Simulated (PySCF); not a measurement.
Diamond: PBE at its full settings (bases up to quadruple zeta and k meshes up to 5×5×5, combined) and at cheaper ones (small bases, 4×4×4 k points), in a cell of 2 atoms.

```csv
level and setting,equilibrium lattice constant a (Å),bulk modulus B0 (GPa),band gap (eV)
PBE (PySCF),3.572,435,4.15
PBE/6-31G* (PySCF),3.586,426,4.72
PBE/GTH-DZVP (PySCF),3.586,423,4.82
PBE/GTH-SZV (PySCF),3.649,394,6.41
PBE/STO-3G (PySCF),3.632,438,6.20
```

Largest shifts from the full settings: lattice constant a +2.16 % (PBE/GTH-SZV), against a difference of +0.53 % of the full result from the reference 3.553 Å (measured, static lattice: zero-point anharmonic expansion removed, our sources range from 3.543 to 3.555; as tabulated in Mejia-Rodriguez and Trickey (2018), arXiv:1807.09216); bulk modulus -9.4 % (PBE/GTH-SZV), against a difference of -4.4 % of the full result from the reference 455 GPa (measured, 0 K value with the zero-point phonon effect removed; as tabulated in Mejia-Rodriguez and Trickey (2018), arXiv:1807.09216); band gap +2.26 eV (PBE/GTH-SZV, partly from the k mesh, see below), against a difference of -1.33 eV of the full result from the reference 5.48 eV (measured, low temperature, zero-point motion not removed; as tabulated in arXiv:1206.3780).

The full settings aren't shown to be converged themselves.

Density-functional gaps are differences of (generalised) Kohn–Sham levels. The conduction band minimum of diamond lies between Γ and X, off the k mesh. The full result includes a shift of -0.64 eV to reach it; the cheaper gaps are taken on the 4×4×4 mesh without such a shift. So the gap differences between the full and the cheaper settings aren't due to the basis alone, and with 6-31G* and GTH-DZVP they are mostly this mesh effect.

Cells: PBE at the level's own relaxed cell for 2 of them, at the measured cell for 1 of them; PBE/6-31G* at the level's own relaxed cell for 2 of them, at the measured cell for 1 of them; PBE/GTH-DZVP at the level's own relaxed cell for 2 of them, at the measured cell for 1 of them; PBE/GTH-SZV at the level's own relaxed cell for 2 of them, at the measured cell for 1 of them; PBE/STO-3G at the level's own relaxed cell for 2 of them, at the measured cell for 1 of them.

Run with cheap settings on purpose, which may leave them unconverged: PBE/6-31G*, PBE/GTH-DZVP, PBE/GTH-SZV, PBE/STO-3G.
